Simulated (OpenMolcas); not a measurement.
# C4H8 (isobutene) at B3LYP/6-31G(d) (spherical functions)

Wanted: energy and forces of C4H8 (isobutene). 

The results are computed with OpenMolcas 26.06.

**What was measured.**

From NIST CCCBDB, for the gas: dipole moment 0.5 D.

How close the calculation comes is told below.

### Step 1. Starting point

C4H8 has 12 atoms, charge 0, and is taken as a singlet. SMILES: `C=C(C)C`. The coordinates come from a PBE0-D4/def2-TZVP relaxation.

Bond lengths: C1–C2 1.329 Å, C2–C3 1.496 Å, C2–C4 1.496 Å, C1–H5 1.085 Å, C1–H6 1.085 Å, C3–H7 1.095 Å, C3–H8 1.091 Å, C3–H9 1.095 Å, C4–H10 1.095 Å, C4–H11 1.091 Å, C4–H12 1.095 Å. Some angles: C1–C2–C3 122.2°, C1–C2–C4 122.2°, C3–C2–C4 115.7°, C2–C1–H5 121.4°, C2–C1–H6 121.4°, C2–C3–H7 110.8°, C2–C3–H8 111.8°, C2–C3–H9 110.8°, C2–C4–H10 110.8°, C2–C4–H11 111.8°.

### Step 2. Energy and gradient at B3LYP/6-31G(d) (spherical functions)

Contents of geom.xyz:

```xyz
12

C     -0.574120     1.411480    -0.250890
C     -0.080110     0.196690    -0.034980
C      0.052960    -0.375770     1.340390
C      0.379100    -0.686080    -1.151630
H     -0.665480     1.815140    -1.253360
H     -0.904100     2.041770     0.567700
H     -0.516670    -1.306910     1.430310
H     -0.299190     0.318290     2.104310
H      1.096630    -0.627710     1.556930
H     -0.178340    -1.628870    -1.155760
H      0.254300    -0.208180    -2.123920
H      1.435040    -0.949860    -1.029100
```

Contents of mol.input:

```
&GATEWAY
BasLib = $CurrDir
Coord = geom.xyz
Basis = 6-31Gs
Group = NoSym
&SEWARD
GridInput
Grid=UltraFine
End of Grid
&SCF
KSDFT = B3LYP
Thresholds = 1e-10 1e-07 1e-07 1e-05
PrOrbitals = 1 2
&ALASKA
```

The basis set 6-31G* is read from a file made from the Basis Set Exchange's data (not shown).

Started as:

```bash
$ export MOLCAS_MEM=1860
$ pymolcas mol.input > mol.log
```

Log:

```text
--- Start Module: gateway ---

                                              &GATEWAY

                       available to each process: 1.9 GB of memory, 1 thread

 Basis Set     1 Label: C.6-31GS
 Basis set is read from library:.
 basistype.tbl is not found

 Basis Set     2 Label: H.6-31GS
 Basis set is read from library:.
 basistype.tbl is not found

++    Symmetry information:
      ---------------------

                    Character Table for C1

                             E
                    a        1  x, y, xy, Rz, z, xz, Ry, yz, Rx, I
--

++    Basis set information:
      ----------------------

      Basis set label: C.6-31GS.........

      Electronic valence basis set:
      ------------------
      Associated Effective Charge   6.000000 au
      Associated Actual Charge      6.000000 au
      Nuclear Model: Point charge

      Shell  nPrim  nBasis  Cartesian Spherical Contaminant
         s      10       3        X
         p       4       2        X
         d       1       1                 X

      Basis set label: H.6-31GS.........

      Electronic valence basis set:
      ------------------
      Associated Effective Charge   1.000000 au
      Associated Actual Charge      1.000000 au
      Nuclear Model: Point charge

      Shell  nPrim  nBasis  Cartesian Spherical Contaminant
         s       4       2        X
--

++    Molecular structure info:
      -------------------------

                    ************************************************
                    **** Cartesian Coordinates / bohr, angstrom ****
                    ************************************************

     Center  Label                x              y              z                     x              y              z
        1      C1              -1.084930       2.667311      -0.474113             -0.574120       1.411480      -0.250890
        2      C2              -0.151386       0.371690      -0.066103             -0.080110       0.196690      -0.034980
        3      C3               0.100080      -0.710102       2.532970              0.052960      -0.375770       1.340390
[... 8 lines of this table left out ...]
       12      H12              2.711833      -1.794975      -1.944717              1.435040      -0.949860      -1.029100

                    ***************************************
                    *    InterNuclear Distances / bohr    *
                    ***************************************

               1 C1            2 C2            3 C3            4 C4            5 H5            6 H6
    1 C1       0.000000
    2 C2       2.511543        0.000000
    3 C3       4.674796        2.826427        0.000000
    4 C4       4.674817        2.826429        4.785458        0.000000
[... 7 lines of this table left out ...]
   12 H12      6.040701        4.052364        5.296025        2.069749        6.575514        7.784937

               7 H7            8 H8            9 H9           10 H10          11 H11          12 H12
    7 H7       0.000000
    8 H8       3.350122        0.000000
    9 H9       3.316500        3.350125        0.000000
   10 H10      4.966020        7.179490        5.971821        0.000000
   11 H11      7.179505        8.119547        7.179512        3.350134        0.000000
   12 H12      5.971461        7.179471        4.966009        3.316506        3.350132        0.000000

                    *******************************************
                    *    InterNuclear Distances / angstrom    *
                    *******************************************

               1 C1            2 C2            3 C3            4 C4            5 H5            6 H6
    1 C1       0.000000
    2 C2       1.329051        0.000000
    3 C3       2.473795        1.495681        0.000000
    4 C4       2.473807        1.495682        2.532355        0.000000
[... 7 lines of this table left out ...]
   12 H12      3.196602        2.144419        2.802536        1.095264        3.479612        4.119611

               7 H7            8 H8            9 H9           10 H10          11 H11          12 H12
    7 H7       0.000000
    8 H8       1.772808        0.000000
    9 H9       1.755016        1.772810        0.000000
   10 H10      2.627905        3.799223        3.160151        0.000000
   11 H11      3.799231        4.296679        3.799234        1.772814        0.000000
   12 H12      3.159961        3.799213        2.627899        1.755019        1.772813        0.000000

                    **************************************
                    *    Valence Bond Angles / degree    *
                    **************************************
                          Atom centers                 Phi
                      2 C2       1 C1       5 H5       121.44
                      2 C2       1 C1       6 H6       121.44
                      5 H5       1 C1       6 H6       117.11
                      1 C1       2 C2       3 C3       122.16
                      1 C1       2 C2       4 C4       122.16
                      3 C3       2 C2       4 C4       115.68
                      2 C2       3 C3       7 H7       110.77
                      2 C2       3 C3       8 H8       111.83
                      2 C2       3 C3       9 H9       110.77
                      7 H7       3 C3       8 H8       108.40
                      7 H7       3 C3       9 H9       106.49
[... 75 lines left out ...]
      Nuclear repulsion energy =  120.17603448
[... 61 lines left out ...]
++ Convergence information
                                   B3LYP      iterations: Energy and convergence statistics
[... 17 lines left out ...]
       Convergence after  13 Iterations
[... 3 lines left out ...]
 *                                             SCF/KS-DFT Program, Final results                                             *
 *                                                       Final Results                                                       *
[... 39 lines left out ...]
  Index Energy  Occupation Coefficients ...

    1  -10.1832    2.0000         15 C2     1s     ( 0.995),

    2  -10.1679    2.0000         29 C3     1s     (-0.687),    43 C4     1s     ( 0.720),
[... 56 lines of this table left out ...]
                                  60 H6     1s     (-0.685),    62 H7     1s     ( 0.833),    66 H9     1s     (-0.824),    68 H10    1s     ( 0.833),
                                  72 H12    1s     (-0.824),

   23    0.1773    0.0000          3 C1     1s     ( 1.560),    58 H5     1s     (-0.906),    60 H6     1s     (-0.906),

   24    0.1886    0.0000         33 C3     2px    (-0.894),    47 C4     2px    ( 0.894),    62 H7     1s     (-1.102),    66 H9     1s     ( 1.102),
[... 13 lines of this table left out ...]
   30    0.5266    0.0000          4 C1     2px    (-0.652),     5 C1     2px    ( 0.698),    18 C2     2px    (-0.397),    33 C3     2px    ( 0.642),
                                  47 C4     2px    ( 0.642),

   31    0.5295    0.0000          9 C1     2pz    (-0.374),    31 C3     1s     (-0.370),    34 C3     2py    ( 0.318),    35 C3     2py    (-0.495),
                                  36 C3     2pz    (-0.432),    37 C3     2pz    ( 0.611),    45 C4     1s     ( 0.370),    48 C4     2py    (-0.410),
                                  49 C4     2py    ( 0.622),    51 C4     2pz    ( 0.412),

--

++    Molecular charges:
      ------------------

      Mulliken charges per centre and basis function type
      ---------------------------------------------------

                C1      C2      C3      C4      H5      H6      H7      H8      H9      H10     H11     H12
      1s       3.2551  3.1002  3.2991  3.2991  0.8733  0.8733  0.8488  0.8480  0.8488  0.8488  0.8480  0.8488
      2px      1.0656  0.9121  1.0744  1.0675  0.0000  0.0000  0.0000  0.0000  0.0000  0.0000  0.0000  0.0000
      2pz      1.0139  0.8178  1.0147  1.0376  0.0000  0.0000  0.0000  0.0000  0.0000  0.0000  0.0000  0.0000
[... 8 lines of this table left out ...]
      N-E     -0.3916  0.2391 -0.5048 -0.5048  0.1267  0.1267  0.1512  0.1520  0.1512  0.1512  0.1520  0.1512

      Total electronic charge=   32.000000

      Total            charge=   -0.000000
--

++    Molecular properties:
      ---------------------

      Charge (e):
                      =   -0.0000
      Dipole Moment (debye):
      Origin of the operator (angstrom)=   -0.0436    0.1071   -0.0190
                   X=  1.9199E-01               Y= -4.7286E-01               Z=  8.4003E-02           Total=  5.1722E-01
      Quadrupole Moment (debye*angstrom):
      Origin of the operator (angstrom)=   -0.0436    0.1071   -0.0190
                  XX= -2.7314E+01              XY= -5.9781E-01              XZ= -1.6176E-01              YY= -2.6161E+01
                  YZ=  2.6479E-03              ZZ= -2.5532E+01
      In traceless form (debye*angstrom)
                  XX= -1.4675E+00              XY= -8.9671E-01              XZ= -2.4264E-01              YY=  2.6230E-01
                  YZ=  3.9718E-03              ZZ=  1.2052E+00
--

--- Stop Module: scf /rc=_RC_ALL_IS_WELL_ ---
--- Module scf spent 25 seconds ---

--- Start Module: alaska ---

                                              &ALASKA

                       available to each process: 1.9 GB of memory, 1 thread

                     Threshold for contributions to the gradient: 1.000E-07

                    ********************************************
                    * Symmetry Adapted Cartesian Displacements *
                    ********************************************

           Irreducible representation : a
           Basis function(s) of irrep: x, y, xy, Rz, z, xz, Ry, yz, Rx, I

 Basis Label        Type   Center Phase
   1   C1           x         1     1
   2   C1           y         1     1
   3   C1           z         1     1
   4   C2           x         2     1
   5   C2           y         2     1
   6   C2           z         2     1
   7   C3           x         3     1
   8   C3           y         3     1
   9   C3           z         3     1
  10   C4           x         4     1
  11   C4           y         4     1
  12   C4           z         4     1
  13   H5           x         5     1
  14   H5           y         5     1
  15   H5           z         5     1
  16   H6           x         6     1
  17   H6           y         6     1
  18   H6           z         6     1
  19   H7           x         7     1
  20   H7           y         7     1
  21   H7           z         7     1
  22   H8           x         8     1
  23   H8           y         8     1
  24   H8           z         8     1
  25   H9           x         9     1
  26   H9           y         9     1
  27   H9           z         9     1
  28   H10          x        10     1
  29   H10          y        10     1
  30   H10          z        10     1
  31   H11          x        11     1
  32   H11          y        11     1
  33   H11          z        11     1
  34   H12          x        12     1
  35   H12          y        12     1
  36   H12          z        12     1

                     No automatic utilization of translational and rotational invariance of the energy is employed.

 DFT contribution computed for a moving grid.

 Conventional ERI gradients!

 **************************************************
 *              Molecular gradients               *
 **************************************************

  Irreducible representation: a
 ------------------------------------------------------------------------------------------
                              X                       Y                       Z
 ------------------------------------------------------------------------------------------
  C1                2.65492822397206E-03   -6.37879220380988E-03    1.14104535111759E-03
  C2               -5.45010756811015E-04    1.24223770040022E-03   -2.25734163561975E-04
  C3               -3.49928542337508E-04    1.49932125708352E-03   -3.46494751930670E-03
[... 8 lines of this table left out ...]
  H12              -2.51124202953124E-03    9.94254703841180E-04    5.06986444643045E-04
 ------------------------------------------------------------------------------------------

--- Stop Module: alaska /rc=_RC_ALL_IS_WELL_ ---
--- Module alaska spent 16 seconds ---

.##################.
.# Happy landing! #.
.##################.

    Timing: Wall=43.74 User=39.29 System=4.39
```

Wall time 44 s (1 thread of Arm Neoverse V1, shared host); peak memory 0.42 GiB.

### Step 3. What came out

Level: B3LYP/6-31G* (spherical functions).

| quantity | value |
| --- | --- |
| total energy | -157.22382 Eh |
| dipole moment | 0.52 D |
| HOMO energy | -6.52 eV |
| LUMO energy | 0.90 eV |
| HOMO–LUMO gap | 7.43 eV |
| largest force on an atom | 0.360 eV/Å |

What this shows: The largest force is 0.36 eV/Å: the shape isn't a stationary point for this species at this level. The measured dipole moment is 0.50 D (NIST CCCBDB); the computed value is 0.02 D (3 %) too high.
